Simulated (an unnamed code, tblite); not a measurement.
**How well does each level of theory give the band gap of zinc-blende ZnTe?**

Reference value: 2.43 eV (measured, zero-point renormalisation of 40 meV (experimental, the table's column) added back here, direct; inputs from Miglio et al. (2020), arXiv:2011.12765).

```csv
level (code),value (eV),cell (Å³/atom)
GFN1-xTB (tblite),0.69,30.23
GFN2-xTB (tblite),1.43,31.87
LDA+SOC (unnamed code),(withheld),28.22
PBE+SOC (unnamed code),1.00 (direct),28.22
PBEsol+SOC (unnamed code),0.91 (direct),28.22
r²SCAN+SOC (unnamed code),1.58 (direct),28.22
HSE06+SOC (unnamed code),(withheld),28.22
PBE0+SOC (unnamed code),2.60 (direct),28.22
```

Question: What belongs in the gaps?

Answer: 
- LDA+SOC (unnamed code), value (eV): 0.76 (direct)
- HSE06+SOC (unnamed code), value (eV): 1.99 (direct)

Errors against the reference: GFN1-xTB -1.74 eV, GFN2-xTB -1.00 eV, LDA+SOC -1.67 eV, PBE+SOC -1.43 eV, PBEsol+SOC -1.52 eV, r²SCAN+SOC -0.85 eV, HSE06+SOC -0.44 eV, PBE0+SOC +0.17 eV.

Leaving aside GFN1-xTB (doubt noted below), GFN2-xTB (doubt noted below): Closest of the ranked levels: PBE0+SOC (+0.17 eV). Among them LDA+SOC (-1.67 eV) misses by most. Of the ranked levels only PBE0+SOC lands within 0.3 eV.

Semilocal Kohn–Sham gaps run low as a rule, and all computed gaps are for a static lattice, while measured ones hold electron–phonon shifts unless said otherwise. Levels without +SOC have no spin–orbit coupling; where heavier elements are present it shifts gaps, mostly down, and can invert bands.  GFN1-xTB, GFN2-xTB: the gap is read on the k mesh or supercell of the run alone and can be too large. GFN1-xTB, GFN2-xTB: the method was fitted mainly to molecules. Values are at the measured cell; GFN1-xTB at the level's own equilibrium cell; GFN2-xTB at the level's own relaxed cell. Cutoffs and k meshes differ between the levels. The unnamed code's density-functional and Hartree–Fock values are scalar-relativistic unless marked +SOC, with PAW data made under PBE.

Differences are worked out from the printed values.
